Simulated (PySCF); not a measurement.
# Si₂H₆: fields and orbitals, part 3 of 3

For Si₂H₆, the scripts below analyse its density (charges, bond critical points, surface potential), see where an electron leaves and enters and measure its response to a uniform field.

PySCF 2.14.0; Gaussian basis, gas phase. Earlier steps stand in the parts before.

### Step 6. Response to an electric field (B3LYP/def2-svpd)

Contents of input.py:

```python
import numpy as np
from pyscf import gto, scf, dft
from pyscf.scf import atom_ks, atom_hf
from scipy.linalg import block_diag

def solve(mol, dm0=None, hcore=None):
    mf = (dft.UKS if mol.spin else dft.RKS)(mol, xc='b3lyp')
    mf.grids.level = 3
    mf = mf.density_fit(auxbasis='def2-universal-jkfit')
    mf.conv_tol, mf.max_cycle = 1e-8, 80
    if hcore is not None:
        mf.get_hcore = lambda *args: hcore
    mf.kernel(dm0)
    if not mf.converged:
        mf = mf.newton().run(mf.mo_coeff, mf.mo_occ, max_cycle=30)
    assert mf.converged, 'SCF not converged'
    return mf

mol = gto.M(atom='''
Si    -1.15275     0.00032    -0.00015
Si     1.15247     0.00009     0.00005
H     -1.71471     0.93015    -0.98325
H     -1.71027    -1.32251    -0.31237
H     -1.71496     0.38672     1.29666
H      1.71471     1.31697     0.31083
H      1.71468    -0.38949    -1.29580
H      1.71443    -0.92765     0.98535
''', basis='def2-svpd', charge=0, spin=0, verbose=4)
field = np.array([0.004, 0.0, 0.0])  # atomic units
mol.set_common_orig(mol.atom_charges() @ mol.atom_coords() / mol.atom_charges().sum())
mf = solve(mol)
out = dict(dm0=mf.make_rdm1(), d0=mf.dip_moment(unit='AU'), e0=mf.e_tot)
for name, sign in (('p', 1), ('m', -1)):
    h = mf.get_hcore() + sign * np.einsum('x,xij->ij', field, mol.intor('int1e_r'))
    mi = solve(mol, mf.make_rdm1(), h)
    out.update({'dm' + name: mi.make_rdm1(), 'd' + name: mi.dip_moment(unit='AU'), 'e' + name: mi.e_tot})
# spherically averaged free atoms, for the promolecule
atm = atom_ks.get_atm_nrks(mol, xc='b3lyp')
pro = block_diag(*[(atm[a[0]][2] * atm[a[0]][3]) @ atm[a[0]][2].T for a in mol._atom])
np.savez('result.npz', pro=pro, **out)
```

The run is started by

```sh
> OMP_NUM_THREADS=1 python input.py
```

The program printed:

```text
[ENV] PYSCF_TMPDIR <dir>
[ENV] PYSCF_MAX_MEMORY 2200
[INPUT] verbose = 4
[INPUT] num. atoms = 8
[INPUT] num. electrons = 34
[INPUT] charge = 0
[INPUT] spin (= nelec alpha-beta = 2S) = 0
[INPUT] symmetry False subgroup None
[INPUT] Mole.unit = angstrom
[INPUT] Symbol           X                Y                Z      unit          X                Y                Z       unit  Magmom
[INPUT]  1 Si    -1.152750000000   0.000320000000  -0.000150000000 AA   -2.178381790092   0.000604712360  -0.000283458919 Bohr   0.0
[INPUT]  2 Si     1.152470000000   0.000090000000   0.000050000000 AA    2.177852666777   0.000170075351   0.000094486306 Bohr   0.0
[INPUT]  3 H     -1.714710000000   0.930150000000  -0.983250000000 AA   -3.240332283053   1.757728754764  -1.858073211979 Bohr   0.0
[INPUT]  4 H     -1.710270000000  -1.322510000000  -0.312370000000 AA   -3.231941899060  -2.499181696999  -0.590293749530 Bohr   0.0
[INPUT]  5 H     -1.714960000000   0.386720000000   1.296660000000 AA   -3.240804714584   0.730794886892   2.450332276679 Bohr   0.0
[INPUT]  6 H      1.714710000000   1.316970000000   0.310830000000 AA    3.240332283053   2.488712614268   0.587383571299 Bohr   0.0
[INPUT]  7 H      1.714680000000  -0.389490000000  -1.295800000000 AA    3.240275591269  -0.736029428257  -2.448707112211 Bohr   0.0
[INPUT]  8 H      1.714430000000  -0.927650000000   0.985350000000 AA    3.239803159738  -1.753004439453   1.862041636840 Bohr   0.0

nuclear repulsion = 91.915421406829
number of shells = 44
number of NR pGTOs = 144
number of NR cGTOs = 96
basis = def2-svpd
ecp = {}

******** <class 'pyscf.df.df_jk.DFRKS'> ********
method = DFRKS
initial guess = minao
damping factor = 0
level_shift factor = 0
DIIS = <class 'pyscf.scf.diis.CDIIS'>
diis_start_cycle = 1
diis_space = 8
diis_damp = 0
SCF conv_tol = 1e-08
SCF conv_tol_grad = None
SCF max_cycles = 80
direct_scf = False
XC library pyscf.dft.libxc version 7.0.0
    S. Lehtola, C. Steigemann, M. J.T. Oliveira, and M. A.L. Marques.,  SoftwareX 7, 1–5 (2018)
XC functionals = b3lyp
    P. J. Stephens, F. J. Devlin, C. F. Chabalowski, and M. J. Frisch.,  J. Phys. Chem. 98, 11623 (1994)
radial grids:
    Treutler-Ahlrichs [JCP 102, 346 (1995); DOI:10.1063/1.469408] (M4) radial grids

becke partition: Becke, JCP 88, 2547 (1988); DOI:10.1063/1.454033
pruning grids: <function nwchem_prune at 0x7075c686b600>
grids dens level: 3
symmetrized grids: False
atomic radii adjust function: <function treutler_atomic_radii_adjust at 0x7075c686bba0>
small_rho_cutoff = 0
Set gradient conv threshold to 0.0001
Initial guess from minao.
tot grids = 97208
******** <class 'pyscf.df.df.DF'> ********
auxbasis = def2-universal-jkfit
init E= -582.178075582635
  HOMO = -0.320137442856302  LUMO = -0.0303236751554265  gap/eV = 7.88623
cycle= 1 E= -582.431110651587  delta_E= -0.253  |g|= 0.122  |ddm|= 2.81
  HOMO = -0.316426038796235  LUMO = 9.913616818135e-05  gap/eV = 8.61309
cycle= 2 E= -582.434689331725  delta_E= -0.00358  |g|= 0.0546  |ddm|= 0.387
  HOMO = -0.307072606915467  LUMO = 0.00573198265942771  gap/eV = 8.51185
cycle= 3 E= -582.435789043921  delta_E= -0.0011  |g|= 0.0183  |ddm|= 0.136
  HOMO = -0.312728061887168  LUMO = 0.00198831049810464  gap/eV = 8.56387
cycle= 4 E= -582.435932598868  delta_E= -0.000144  |g|= 0.00162  |ddm|= 0.0339
  HOMO = -0.312158327867887  LUMO = 0.00241943210083847  gap/eV = 8.56010
cycle= 5 E= -582.435933750384  delta_E= -1.15e-06  |g|= 0.000372  |ddm|= 0.00625
  HOMO = -0.31217767430671  LUMO = 0.00242610075881969  gap/eV = 8.56080
cycle= 6 E= -582.435933796489  delta_E= -4.61e-08  |g|= 7.29e-06  |ddm|= 0.00091
  HOMO = -0.312176275418836  LUMO = 0.00242678608285554  gap/eV = 8.56079
cycle= 7 E= -582.435933796528  delta_E= -3.91e-11  |g|= 1.91e-06  |ddm|= 4.59e-05
  HOMO = -0.312176552353572  LUMO = 0.00242674874446997  gap/eV = 8.56079
Extra cycle  E= -582.435933796525  delta_E= 2.5e-12  |g|= 1.4e-06  |ddm|= 7.36e-06
converged SCF energy = -582.435933796525
Dipole moment(X, Y, Z, A.U.): -0.00251,  0.00232, -0.00057

******** <class 'pyscf.df.df_jk.DFRKS'> ********
method = DFRKS
initial guess = minao
damping factor = 0
level_shift factor = 0
DIIS = <class 'pyscf.scf.diis.CDIIS'>
diis_start_cycle = 1
diis_space = 8
diis_damp = 0
SCF conv_tol = 1e-08
SCF conv_tol_grad = None
SCF max_cycles = 80
direct_scf = False
XC library pyscf.dft.libxc version 7.0.0
    S. Lehtola, C. Steigemann, M. J.T. Oliveira, and M. A.L. Marques.,  SoftwareX 7, 1–5 (2018)
XC functionals = b3lyp
    P. J. Stephens, F. J. Devlin, C. F. Chabalowski, and M. J. Frisch.,  J. Phys. Chem. 98, 11623 (1994)
radial grids:
    Treutler-Ahlrichs [JCP 102, 346 (1995); DOI:10.1063/1.469408] (M4) radial grids

becke partition: Becke, JCP 88, 2547 (1988); DOI:10.1063/1.454033
pruning grids: <function nwchem_prune at 0x7075c686b600>
grids dens level: 3
symmetrized grids: False
atomic radii adjust function: <function treutler_atomic_radii_adjust at 0x7075c686bba0>
small_rho_cutoff = 0
Overwritten attributes  get_hcore  of <class 'pyscf.df.df_jk.DFRKS'>
Set gradient conv threshold to 0.0001
tot grids = 97208
******** <class 'pyscf.df.df.DF'> ********
auxbasis = def2-universal-jkfit
init E= -582.435923775471
  HOMO = -0.312075984555111  LUMO = -0.00326248515827432  gap/eV = 8.40324
cycle= 1 E= -582.436405010095  delta_E= -0.000481  |g|= 0.013  |ddm|= 0.106
  HOMO = -0.312305586130166  LUMO = -0.00110495038545411  gap/eV = 8.46820
cycle= 2 E= -582.436458375  delta_E= -5.34e-05  |g|= 0.00929  |ddm|= 0.0547
  HOMO = -0.312281915698459  LUMO = -0.00171253259334092  gap/eV = 8.45102
cycle= 3 E= -582.436502327013  delta_E= -4.4e-05  |g|= 0.00108  |ddm|= 0.0212
  HOMO = -0.312263126763715  LUMO = -0.00173381370930681  gap/eV = 8.44993
cycle= 4 E= -582.436502722974  delta_E= -3.96e-07  |g|= 4.57e-05  |ddm|= 0.0019
  HOMO = -0.312267828687068  LUMO = -0.00173800222409382  gap/eV = 8.44995
cycle= 5 E= -582.436502723672  delta_E= -6.98e-10  |g|= 7.97e-06  |ddm|= 0.000206
  HOMO = -0.312264872553623  LUMO = -0.00173698948618339  gap/eV = 8.44989
Extra cycle  E= -582.436502723683  delta_E= -1.05e-11  |g|= 6.32e-06  |ddm|= 3.74e-05
converged SCF energy = -582.436502723683
Dipole moment(X, Y, Z, A.U.):  0.28709,  0.00240, -0.00057

******** <class 'pyscf.df.df_jk.DFRKS'> ********
method = DFRKS
initial guess = minao
damping factor = 0
level_shift factor = 0
DIIS = <class 'pyscf.scf.diis.CDIIS'>
diis_start_cycle = 1
diis_space = 8
diis_damp = 0
SCF conv_tol = 1e-08
SCF conv_tol_grad = None
SCF max_cycles = 80
direct_scf = False
XC library pyscf.dft.libxc version 7.0.0
    S. Lehtola, C. Steigemann, M. J.T. Oliveira, and M. A.L. Marques.,  SoftwareX 7, 1–5 (2018)
XC functionals = b3lyp
    P. J. Stephens, F. J. Devlin, C. F. Chabalowski, and M. J. Frisch.,  J. Phys. Chem. 98, 11623 (1994)
radial grids:
    Treutler-Ahlrichs [JCP 102, 346 (1995); DOI:10.1063/1.469408] (M4) radial grids

becke partition: Becke, JCP 88, 2547 (1988); DOI:10.1063/1.454033
pruning grids: <function nwchem_prune at 0x7075c686b600>
grids dens level: 3
symmetrized grids: False
atomic radii adjust function: <function treutler_atomic_radii_adjust at 0x7075c686bba0>
small_rho_cutoff = 0
Set gradient conv threshold to 0.0001
tot grids = 97208
******** <class 'pyscf.df.df.DF'> ********
auxbasis = def2-universal-jkfit
init E= -582.435943817588
  HOMO = -0.312062762316361  LUMO = -0.0032033059258656  gap/eV = 8.40449
cycle= 1 E= -582.436425055849  delta_E= -0.000481  |g|= 0.013  |ddm|= 0.106
  HOMO = -0.312295320613232  LUMO = -0.00105313292147846  gap/eV = 8.46933
cycle= 2 E= -582.436478413857  delta_E= -5.34e-05  |g|= 0.00928  |ddm|= 0.0547
  HOMO = -0.312268401636419  LUMO = -0.00165709427736438  gap/eV = 8.45216
cycle= 3 E= -582.436522340746  delta_E= -4.39e-05  |g|= 0.00108  |ddm|= 0.0212
  HOMO = -0.31225123350206  LUMO = -0.00167873051934242  gap/eV = 8.45111
cycle= 4 E= -582.436522736604  delta_E= -3.96e-07  |g|= 4.54e-05  |ddm|= 0.0019
  HOMO = -0.312255317754321  LUMO = -0.00168271802782671  gap/eV = 8.45111
cycle= 5 E= -582.436522737293  delta_E= -6.89e-10  |g|= 7.13e-06  |ddm|= 0.000206
  HOMO = -0.312252829435153  LUMO = -0.00168183854924342  gap/eV = 8.45107
Extra cycle  E= -582.436522737301  delta_E= -8.41e-12  |g|= 5.53e-06  |ddm|= 3.49e-05
converged SCF energy = -582.436522737301
Dipole moment(X, Y, Z, A.U.): -0.29209,  0.00223, -0.00057
Spherically averaged atomic KS for {'H', 'Si'}

******** <class 'pyscf.scf.atom_ks.AtomSphAverageRKS'> ********
method = AtomSphAverageRKS
initial guess = vsap
damping factor = 0
level_shift factor = 0
diis_start_cycle = 1
diis_space = 12
SCF conv_tol = 1e-09
SCF conv_tol_grad = None
SCF max_cycles = 50
direct_scf = True
direct_scf_tol = 1e-13
XC library pyscf.dft.libxc version 7.0.0
    S. Lehtola, C. Steigemann, M. J.T. Oliveira, and M. A.L. Marques.,  SoftwareX 7, 1–5 (2018)
XC functionals = b3lyp
    P. J. Stephens, F. J. Devlin, C. F. Chabalowski, and M. J. Frisch.,  J. Phys. Chem. 98, 11623 (1994)
radial grids:
    Treutler-Ahlrichs [JCP 102, 346 (1995); DOI:10.1063/1.469408] (M4) radial grids

becke partition: Becke, JCP 88, 2547 (1988); DOI:10.1063/1.454033
pruning grids: <function nwchem_prune at 0x7075c686b600>
grids dens level: 3
symmetrized grids: False
atomic radii adjust function: <function treutler_atomic_radii_adjust at 0x7075c686bba0>
User specified grid scheme (100, 434)
small_rho_cutoff = 0
Set gradient conv threshold to 3.16228e-05
tot grids = 24008
init E= -197.312409418357
cycle= 1 E= -197.313894703924  delta_E= -0.00149  |g|=    0  |ddm|= 0.332
cycle= 2 E= -197.313952633485  delta_E= -5.79e-05  |g|=    0  |ddm|= 0.0777
cycle= 3 E= -197.31396151914  delta_E= -8.89e-06  |g|=    0  |ddm|= 0.0221
cycle= 4 E= -197.313963072136  delta_E= -1.55e-06  |g|=    0  |ddm|= 0.00968
cycle= 5 E= -197.313963345576  delta_E= -2.73e-07  |g|=    0  |ddm|= 0.00402
cycle= 6 E= -197.313963393733  delta_E= -4.82e-08  |g|=    0  |ddm|= 0.00169
cycle= 7 E= -197.313963402215  delta_E= -8.48e-09  |g|=    0  |ddm|= 0.000709
cycle= 8 E= -197.313963403939  delta_E= -1.72e-09  |g|=    0  |ddm|= 0.000163
cycle= 9 E= -197.313963403937  delta_E= 2.5e-12  |g|=    0  |ddm|= 9.34e-05
Extra cycle  E= -197.313963404012  delta_E= -7.55e-11  |g|=    0  |ddm|= 6.68e-05
Atomic HF for atom  Si  converged. SCF energy = -197.313963404012

******** <class 'pyscf.scf.atom_ks.AtomSphAverageRKS'> ********
method = AtomSphAverageRKS
initial guess = vsap
damping factor = 0
level_shift factor = 0
diis_start_cycle = 1
diis_space = 12
SCF conv_tol = 1e-09
SCF conv_tol_grad = None
SCF max_cycles = 50
direct_scf = True
direct_scf_tol = 1e-13
XC library pyscf.dft.libxc version 7.0.0
    S. Lehtola, C. Steigemann, M. J.T. Oliveira, and M. A.L. Marques.,  SoftwareX 7, 1–5 (2018)
XC functionals = b3lyp
    P. J. Stephens, F. J. Devlin, C. F. Chabalowski, and M. J. Frisch.,  J. Phys. Chem. 98, 11623 (1994)
radial grids:
    Treutler-Ahlrichs [JCP 102, 346 (1995); DOI:10.1063/1.469408] (M4) radial grids

becke partition: Becke, JCP 88, 2547 (1988); DOI:10.1063/1.454033
pruning grids: <function nwchem_prune at 0x7075c686b600>
grids dens level: 3
symmetrized grids: False
atomic radii adjust function: <function treutler_atomic_radii_adjust at 0x7075c686bba0>
User specified grid scheme (100, 434)
small_rho_cutoff = 0
Set gradient conv threshold to 3.16228e-05
tot grids = 26240
init E= 91.4781605018561
cycle= 1 E= 91.4696775160097  delta_E= -0.00848  |g|=    0  |ddm|= 0.231
cycle= 2 E= 91.4695912216261  delta_E= -8.63e-05  |g|=    0  |ddm|= 0.0232
cycle= 3 E= 91.4695901043302  delta_E= -1.12e-06  |g|=    0  |ddm|= 0.00264
cycle= 4 E= 91.4695900901362  delta_E= -1.42e-08  |g|=    0  |ddm|= 0.000298
cycle= 5 E= 91.4695900899555  delta_E= -1.81e-10  |g|=    0  |ddm|= 3.36e-05
Extra cycle  E= 91.4695900899532  delta_E= -2.3e-12  |g|=    0  |ddm|= 3.79e-06
Atomic HF for atom  H  converged. SCF energy = 91.4695900899532
```

Wall time 16 s (1 thread of Intel Xeon Platinum 8259CL at 2.50GHz (Skylake/Cascade Lake), shared host); peak memory 0.44 GiB.

### Step 7. Analysis of result.npz

Change of the density in a field of 0.21 V/Å.

The induced dipole is 0.74 D (along the field); α along this axis, from the fields in both directions, is 72 bohr³ (10.7 Å³).

Electrons gather most on Si1 (Hirshfeld charge changes by −0.009 e) and leave Si2 most (+0.009 e); 0.057 electrons are displaced in all.

### Step 8. Summary of results

The summary covers parts 1 to 3.

```
                                        quantity           value
                 dipole moment (B3LYP/def2-svpd)          0.01 D
                    HOMO, LUMO (B3LYP/def2-svpd)  -8.49, 0.07 eV
    vertical ionisation energy (B3LYP/def2-svpd)        10.88 eV
polarisability along the field (B3LYP/def2-svpd)      72.4 bohr³
```

At B3LYP/def2-svpd: The highest Hirshfeld charge is on Si1 and Si2 (+0.24 e), the lowest on H3, H4, H5, H6, H7 and H8 (−0.08 e). The ionisation energy from two SCF runs, 10.88 eV, lies 2.4 eV above −ε(HOMO) = 8.49 eV of the same level, B3LYP/def2-svpd, since self-interaction lifts this functional's HOMO. The geometry was not optimised at these levels.
